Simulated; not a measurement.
# AlC (quartet): trial inputs and their diagnosis at distance Al1–C2 = 5.226 Å

2 inputs are run for AlC (quartet) as typed; the log has to tell whether the result can be used and what must change.

Computed with an electronic-structure code, Gaussian basis. Level: the settings change from run to run.

10 further runs of the same task are left out: 1 for a mislabelled method, 7 that didn't finish, 2 set aside as unsound or not needed.

## 1. The geometry

The geometry derives from a PBE0/def2-TZVP stationary point (not a proven minimum). One bond is set to the value named and the two fragments are kept rigid.

2 atoms, charge 0, spin multiplicity 4.

Atoms are counted from 1 here; the program's logs count them from 0.

No contacts short enough for the rule that draws bonds.

## 2. Input 1

The input, in.yaml:

```yaml
crystal:
  periodic: [false, false, false]
  atoms:
    - {symbol: Al, position_ang: [0.000000, 0.000000, 0.000000]}
    - {symbol: C, position_ang: [0.000000, 0.000000, 5.226000]}
basis:
  gaussian: {orbitals: "6-31++G**"}
magnetization: {spin_polarized: false, initial_magnetization: 3}
correlation: {method: fic_mrcisd_q, electrons: outside_noble_gas, active_space: {window: {electrons: 40, orbitals: 30}}}
scf: {lower_state_search: off}
```

The run is started by

```console
> dft run in.yaml --threads 1 --pin off --events-out ev --progress --plain --max-ram 2393MiB
```

Log:

```text
Functional definition: HF
  name "HF"
  cite "Fock, Z. Phys. 61, 126 (1930) doi:10.1007/BF01340294"
  parent pbe
  exchange = exact_x
  correlation = 0
these checks for a lower state are left out or cut short: stability, starts, cluster_reference, orbital_swaps, neighbouring_geometries, increment
348 factors; integrals over basis functions are off by at most 5.9e-4 eV
mean field evaluation 1: about -7603.8030 eV, gradient 1.1e1 eV
mean field evaluation 2: about -7603.8033 eV, gradient 1.1e1 eV
mean field evaluation 4: about -7603.3194 eV, gradient 1.3e1 eV
mean field evaluation 8: about -7605.2967 eV, gradient 9.6e0 eV
mean field evaluation 16: about -7606.5527 eV, gradient 1.4e-6 eV
mean field -7606.55274920 eV, -279.5356576264 hartree, gradient 1.5e-6 eV, S^2 3.750000; 0 other end points of the search recorded, 0 dependent functions left out
reference -7606.55274920 eV, -279.5356576264 hartree; 11, 8 occupied and 31, 34 virtual orbitals, 348 factors
Error: 40 electrons in 30 orbitals form no window around the highest filled level of the reference
```

Run time: 0.18 s. Hardware: 1 thread of Arm Neoverse V1, shared host.

Diagnosis: The run stopped with an error. The active window can't be built from these electrons and orbitals. Fix: choose counts that fit the spin, the electrons and the basis.

## 3. Input 2

The input, in.yaml:

```yaml
crystal:
  periodic: [false, false, false]
  atoms:
    - {symbol: Al, position_ang: [0.000000, 0.000000, 0.000000]}
    - {symbol: C, position_ang: [0.000000, 0.000000, 5.226000]}
basis:
  gaussian: {orbitals: "6-31++G**"}
magnetization: {spin_polarized: false, initial_magnetization: 3}
correlation: {active_space: {window: {electrons: 5, orbitals: 5}, states: [{multiplicity: 4, weights: [1, 1]}], root: 5}}
accuracy: high
```

Same command.

Log:

```text
Error: the active space averages no state 5, counted from zero
```

Wall time 0.03 s (1 thread of Arm Neoverse V1, shared host).

What is wrong: The run was refused. The root asked for lies beyond the states averaged. To mend it, average more states or name a lower root.

## 4. How the runs ended

```tsv
input	level	ended	cause	time
1	MRCISD+Q(40,30)/6-31++G**	stopped by an error	the active window can't be built from these electrons and orbitals	0.18 s
2	CASSCF(5,5)/6-31++G**	refused	the root asked for lies beyond the states averaged	0.03 s
```

1 stopped by an error, 1 refused.
